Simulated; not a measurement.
With PBE (plane waves, PAW), LaC$_{2}$ in the MoSi2 or CaC2 type structure (I4/mmm) relaxes to a = 3.951 Å, c = 6.576 Å. Its formation energy from the elements is -0.16 eV/atom, with no fitted shifts.

Electronic character: metallic (no gap).

The bulk modulus is 87.7 GPa.

Measured, for comparison: ΔH_f (eV/atom) -0.28 [room temperature; 298 K; as given in Amanda Wang, Ryan Kingsbury, Matthew McDermott et al., Scientific Reports (2021), doi:10.1038/s41598-021-94550-5] against -0.16. The calculation is for a static lattice.

The workflow started from an entry of the Crystallography Open Database (COD). Its standing as an ambient phase is unchecked. The cell was relaxed with PBE under the symmetry of its start; whether a distortion lowers the energy is not shown. The references are the lowest solids computed at this level, not always the standard phases. Scalar-relativistic: spin–orbit coupling is off unless named, which matters more the heavier the elements.

Potentials: the later of the program's two PAW sets.
